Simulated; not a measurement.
**Si2P (doublet): from Hartree-Fock to the top rungs, def2-QZVPP**

How much of the correlation energy of Si2P (doublet) does each wave-function method recover here?

Method: def2-QZVPP, core rule «outside noble gas», up to 15 orbitals frozen; program: unnamed code, Gaussian basis.

Plan: UHF; ROHF; CCSD(T) on UHF.

3 further runs of the same task are left out: 1 that didn't finish, 2 set aside as unsound or not needed. Runs told in other sessions of the task aren't counted.

## 1. The geometry

The geometry is a PBE0/def2-TZVP stationary point (not a proven minimum) of the parent state, kept for this charge and spin.

3 atoms, charge 0, spin multiplicity 2.

Atoms are counted from 1 here; the program's logs count them from 0.

Bond lengths: P1–Si2 2.102 Å, Si2–Si3 2.227 Å. Angles: P1–Si2–Si3 180.0°.

In the tables R marks a restricted open-shell determinant and U an unrestricted one; energies count from the table's Hartree-Fock row.

## 2. UHF

Contents of in.yaml:

```yaml
crystal:
  periodic: [false, false, false]
  atoms:
    - {symbol: P, position_ang: [0.000000, 0.000000, -2.143900]}
    - {symbol: Si, position_ang: [0.000000, 0.000000, -0.041700]}
    - {symbol: Si, position_ang: [0.000000, 0.000000, 2.185600]}
basis:
  gaussian: {orbitals: "def2-QZVPP.json"}
magnetization: {spin_polarized: true, initial_magnetization: 1}
hamiltonian: {xc: hf}
output: {orbitals: {seedname: orbitals}}
```

Run with:

```console
dft run in.yaml --threads 1 --pin off --events-out ev --progress --plain --max-ram 2393MiB
```

What it wrote:

```text
Functional definition: HF
  name "HF"
  cite "Fock, Z. Phys. 61, 126 (1930) doi:10.1007/BF01340294"
  parent pbe
  exchange = exact_x
  correlation = 0
1265 factors; their error is unknown
mean field evaluation 1: about -24991.4106 eV, gradient 1.4e1 eV
mean field evaluation 2: about -24990.6436 eV, gradient 1.9e1 eV
mean field evaluation 4: about -24993.8602 eV, gradient 1.6e0 eV
mean field evaluation 8: about -24993.9873 eV, gradient 8.6e-1 eV
mean field evaluation 16: about -24994.9035 eV, gradient 4.2e-1 eV
mean field evaluation 32: about -24994.5209 eV, gradient 2.6e-1 eV
mean field evaluation 64: about -24994.5187 eV, gradient 1.8e0 eV
mean field evaluation 96: about -24994.4911 eV, gradient 1.7e0 eV
mean field evaluation 128: about -24992.9661 eV, gradient 6.8e0 eV
mean field evaluation 160: about -24989.7030 eV, gradient 1.2e1 eV
mean field evaluation 192: about -24994.6880 eV, gradient 1.3e0 eV
mean field evaluation 224: about -24991.7297 eV, gradient 9.0e0 eV
mean field evaluation 256: about -24994.3903 eV, gradient 1.8e0 eV
mean field evaluation 288: about -24993.6010 eV, gradient 2.8e-1 eV
mean field evaluation 320: about -24994.2051 eV, gradient 9.4e-3 eV
mean field evaluation 352: about -24994.8389 eV, gradient 9.7e-1 eV
mean field evaluation 384: about -24992.8860 eV, gradient 7.6e-1 eV
mean field -24994.90357737 eV, -918.5457643143 hartree, gradient 5.1e-6 eV, S^2 1.926714; 13 other end points of the search recorded, 0 dependent functions left out
reference -24994.90357737 eV, -918.5457643143 hartree; 22, 21 occupied and 188, 189 virtual orbitals, 1265 factors
Total energy: -24994.90357737 eV, -918.5457643143 hartree
```

Run time: 2.2 min. Hardware: 1 thread of Arm Neoverse V1, shared host; peak memory 0.73 GiB.

From the report: ⟨S²⟩ of the determinant 1.927 (pure doublet: 0.75). The determinant of HF (⟨S²⟩ 1.93) is far from a pure spin state, so its energy mixes those of several spin states; that is harmless only where they are near-degenerate.

## 3. ROHF

in.yaml, as its differences from that of step 2:

```diff
@@ -8,3 +8,3 @@
   gaussian: {orbitals: "def2-QZVPP.json"}
-magnetization: {spin_polarized: true, initial_magnetization: 1}
+magnetization: {spin_polarized: false, initial_magnetization: 1}
 hamiltonian: {xc: hf}
```

Same command.

What it wrote:

```text
Functional definition: HF
  name "HF"
  cite "Fock, Z. Phys. 61, 126 (1930) doi:10.1007/BF01340294"
  parent pbe
  exchange = exact_x
  correlation = 0
1265 factors; their error is unknown
mean field evaluation 1: about -24991.3629 eV, gradient 1.9e1 eV
mean field evaluation 2: about -24987.6400 eV, gradient 3.4e1 eV
mean field evaluation 4: about -24993.5266 eV, gradient 1.8e0 eV
mean field evaluation 8: about -24993.6829 eV, gradient 4.8e-1 eV
mean field evaluation 16: about -24993.8262 eV, gradient 3.0e-2 eV
mean field evaluation 32: about -24990.1798 eV, gradient 5.2e0 eV
mean field evaluation 64: about -24992.8818 eV, gradient 4.8e-1 eV
mean field evaluation 96: about -24991.3625 eV, gradient 1.9e1 eV
mean field evaluation 128: about -24975.8452 eV, gradient 1.9e1 eV
mean field -24993.82621556 eV, -918.5061719979 hartree, gradient 8.8e-5 eV, S^2 0.750000; 5 other end points of the search recorded, 0 dependent functions left out
reference -24993.82621556 eV, -918.5061719979 hartree; 22, 21 occupied and 188, 189 virtual orbitals, 1265 factors
Total energy: -24993.82621556 eV, -918.5061719979 hartree
```

Run time: 36 s. Hardware: 1 thread of Arm Neoverse V1, shared host; peak memory 0.53 GiB.

## 4. CCSD(T) on UHF

in.yaml, as its differences from that of step 3:

```diff
@@ -8,4 +8,3 @@
   gaussian: {orbitals: "def2-QZVPP.json"}
-magnetization: {spin_polarized: false, initial_magnetization: 1}
-hamiltonian: {xc: hf}
-output: {orbitals: {seedname: orbitals}}
+magnetization: {spin_polarized: true, initial_magnetization: 1}
+correlation: {method: ccsd_t, electrons: outside_noble_gas}
```

Run with:

```console
dft run in.yaml --threads 4 --pin off --events-out ev --progress --plain --max-ram 9574MiB
```

What it wrote:

```text
Functional definition: HF
  name "HF"
  cite "Fock, Z. Phys. 61, 126 (1930) doi:10.1007/BF01340294"
  parent pbe
  exchange = exact_x
  correlation = 0
1243 factors; integrals over basis functions are off by at most 8.7e-4 eV
mean field evaluation 1: about -24991.5279 eV, gradient 1.4e1 eV
mean field evaluation 2: about -24991.5315 eV, gradient 1.4e1 eV
mean field evaluation 4: about -24993.7509 eV, gradient 3.0e0 eV
mean field evaluation 8: about -24994.1660 eV, gradient 1.1e0 eV
mean field evaluation 16: about -24994.9040 eV, gradient 8.1e-5 eV
mean field evaluation 32: about -24994.6848 eV, gradient 3.8e-1 eV
mean field evaluation 64: about -24994.2055 eV, gradient 1.9e-2 eV
mean field evaluation 96: about -24994.7041 eV, gradient 4.7e-1 eV
mean field evaluation 128: about -24994.7205 eV, gradient 4.4e-2 eV
mean field evaluation 160: about -24994.2721 eV, gradient 1.3e-5 eV
mean field evaluation 192: about -24992.4847 eV, gradient 3.5e0 eV
mean field evaluation 224: about -24993.8299 eV, gradient 4.5e0 eV
mean field evaluation 256: about -24994.7206 eV, gradient 1.0e-2 eV
mean field evaluation 288: about -24992.3716 eV, gradient 2.0e-2 eV
mean field evaluation 320: about -24994.2721 eV, gradient 2.1e-3 eV
mean field evaluation 352: about -24994.7207 eV, gradient 5.0e-4 eV
mean field evaluation 384: about -24992.9810 eV, gradient 1.1e-1 eV
mean field evaluation 416: about -24992.9959 eV, gradient 5.9e-2 eV
mean field evaluation 448: about -24992.9501 eV, gradient 2.9e-1 eV
mean field evaluation 480: about -24994.8929 eV, gradient 2.8e-1 eV
mean field evaluation 512: about -24994.7206 eV, gradient 1.9e-2 eV
mean field evaluation 544: about -24994.2702 eV, gradient 1.3e-1 eV
mean field evaluation 576: about -24994.0789 eV, gradient 4.7e-1 eV
mean field evaluation 608: about -24994.7207 eV, gradient 9.9e-3 eV
mean field evaluation 640: about -24992.9963 eV, gradient 1.5e-3 eV
mean field evaluation 672: about -24992.9620 eV, gradient 2.9e-1 eV
mean field evaluation 704: about -24992.9813 eV, gradient 1.5e-1 eV
mean field evaluation 736: about -24993.1179 eV, gradient 5.4e-1 eV
mean field evaluation 768: about -24993.0845 eV, gradient 7.9e-1 eV
mean field evaluation 800: about -24993.1374 eV, gradient 5.2e-1 eV
mean field evaluation 832: about -24992.9963 eV, gradient 1.1e-2 eV
mean field evaluation 864: about -24994.0302 eV, gradient 4.0e-1 eV
mean field evaluation 896: about -24993.8927 eV, gradient 2.9e0 eV
mean field evaluation 928: about -24994.2055 eV, gradient 1.7e-4 eV
mean field -24994.90401420 eV, -918.5457803675 hartree, gradient 8.7e-6 eV, S^2 1.926715; 20 other end points of the search recorded, 0 dependent functions left out
determinant -24994.90401420 eV, -918.5457803675 hartree, with singles and doubles -25004.56968381 eV, -918.9009871741 hartree
determinant -24994.72067893 eV, -918.5390429205 hartree, with singles and doubles -25004.58151291 eV, -918.9014218852 hartree
determinant -24994.27214226 eV, -918.5225595020 hartree, with singles and doubles -25003.82024959 eV, -918.8734459745 hartree
determinant -24992.99626470 eV, -918.4756718662 hartree, with singles and doubles -25003.16751195 eV, -918.8494583085 hartree
determinant -24992.37171027 eV, -918.4527199145 hartree, with singles and doubles -25002.96381633 eV, -918.8419726326 hartree
determinant -24994.90401420 eV, -918.5457803675 hartree, with singles and doubles -25004.42559614 eV, -918.8956920499 hartree
determinant -24994.72067893 eV, -918.5390429205 hartree, with singles and doubles -25004.40831977 eV, -918.8950571547 hartree
15 core orbitals not correlated: weight in the atoms' cores, before any rotation towards them, 1.000 or more for the frozen orbitals, at most 0.000 for the correlated occupied ones
reference -24994.72067893 eV, -918.5390429205 hartree; 7, 6 occupied and 188, 189 virtual orbitals, 1243 factors
second order -8.51593131 eV of doubles, -0.00000000 eV of singles
cycle   1  -9.68764185 eV  change   -1.0e-6 eV  update   3.9e-6
perturbative correction -0.83263432 eV, -0.0305987469 hartree
Total energy: -25005.24095509 eV, -918.9256559387 hartree
```

Run time: 5 min. Hardware: 4 threads of Arm Neoverse V1, shared host; peak memory 6.1 GiB.

From the report: ⟨S²⟩ of the determinant 1.698 (pure doublet: 0.75); correlation -10.5203 eV; T1 0.072; largest double amplitude 0.09. The determinant of CCSD(T) (⟨S²⟩ 1.70) is far from a pure spin state, so its energy mixes those of several spin states; high orders of coupled cluster remove much of that, low ones don't.

## 5. The ladder

No level here is safe as a reference; UCCSD(T) serves as a yardstick only. Rows without a time are mean-field rows or come out of runs for another level: lower rungs of the coupled-cluster runs, or the Hartree-Fock search.

| method | energy from the lowest ROHF (meV) | from UCCSD(T) (meV) | time |
| --- | --- | --- | --- |
| ROHF | 0.0 | +11414.7 |  |
| UMP2 | -9410.4 | +2004.3 |  |
| UCCSD | -10582.1 | +832.6 |  |
| UCCSD(T) | -11414.7 | 0 | 5 min |

Left out of the table: UHF (another determinant or state than the rows shown).

## 6. Results

| quantity | value |
| --- | --- |
| UCCSD(T) from the ROHF energy | -11.4147 eV |
| UMP2 from UCCSD(T) | +2004.3 meV |

What this shows: Coupled cluster took another determinant than the lowest Hartree-Fock one. Warnings: spin contamination; coupled cluster took another determinant than the lowest.
